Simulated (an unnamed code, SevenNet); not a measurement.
For chalcopyrite ZnSiP₂, the machine-learned potential SevenNet-l3i5 (trained on PBE and PBE+U data) gives:

| Property | Value |
|---|---|
| equilibrium lattice constant a | 5.417 Å |
| c axis length | 10.553 Å |
| bulk modulus B0 | 79.1 GPa |

### Question
What does r²SCAN+rVV10 in the unnamed code (plane waves, PAW) give for the same quantities?

### Answer

- lattice constant a: 5.363 Å (drops by 1.0 %)
- lattice parameter c: 10.442 Å (drops by 1.1 %)
- bulk modulus: 96.1 GPa (grows by 21 %)

For comparison: lattice constant a 5.399 Å (measured, 293 K, no zero-point or thermal correction; as tabulated in Martinez et al. (2015), arXiv:1506.05371); lattice parameter c 10.450 Å (measured, 293 K, no zero-point or thermal correction; as tabulated in Martinez et al. (2015), arXiv:1506.05371).

Changes are worked out from the printed values.

Unless a cell is named, each level is at its own relaxed cell (SevenNet-l3i5 19.36, r²SCAN+rVV10 18.77 Å³/atom).

The unnamed code's density-functional and Hartree–Fock values are scalar-relativistic unless marked +SOC, with PAW data made under PBE.

The unnamed code is a first-principles code.
